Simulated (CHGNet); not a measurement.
Rock-salt MgSe

Calculation: the machine-learned potential CHGNet 0.3.0 (trained on PBE and PBE+U data).

Cell (relaxed at this level):

MgSe is modelled in the cubic space group Fm-3m (No. 225), the rock salt structure, Pearson symbol cF8. Conventional cell: a = 5.4983 Å, b = 5.4983 Å, c = 5.4983 Å, α = 90.00°, β = 90.00°, γ = 90.00°. Mg on 4a is coordinated by 6 Se at 2.749 Å (octahedral). Se on 4b is coordinated by 6 Mg at 2.749 Å (octahedral). (Neighbours: up to the widest gap in distance over summed covalent radii, below 1.35, at either atom; cation-cation and far metal-metal contacts left out.)
(The calculation used a cell of 2 atoms; values per cell refer to that cell.)

```yaml
lattice_parameter_a: 5.498 Å
volume_per_atom: 20.78 Å³/atom
```

Measured, for comparison: lattice constant a 5.46 Å, equilibrium volume per atom 20.35 Å³/atom (room temperature, not corrected to a static lattice; as tabulated in Lucero et al. (2012), arXiv:1111.4515). Computed (rounded) less measured: lattice constant a +0.7 %, equilibrium volume per atom +2.1 %.

A machine-learned potential is trained on density-functional data: it inherits that level's misses and adds fitting errors of its own.

Note: the model gives imaginary modes for this phase (in the spectrum interpolated from a supercell).
